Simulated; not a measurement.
Question: GdN (rock salt, space group No. 225) is relaxed with PBE in a plane-wave PAW code. What lattice parameters of the conventional cell result?

Answer: a = 4.984 Å.

These are the values of the symmetrised cell.

Question: Is it a metal or does it have a gap at this level?

Answer: No gap at this level.

Measured, for comparison: a (Å) 4.974 [temperature not stated; as given in F. Natali, B.J. Ruck, N.O.V. Plank et al., Progress in Materials Science (2013), arXiv:1208.2410] against 4.984. The calculation is for a static lattice.

Space group Fm-3m (rock salt). Symmetry was held in the PBE relaxation. Magnetic state: ferromagnetic, chosen from 3 collinear starts compared on coarse meshes (ties went to the first, and starts can fall back to one state), not a proven ground state. Caveat: open 4f shells can settle in a state that is not the lowest. No Hubbard U is applied. A small band overlap can be real or an error of a semilocal functional. Spin–orbit coupling is left out wherever it is not named.

Potentials: the later of the program's two PAW sets.
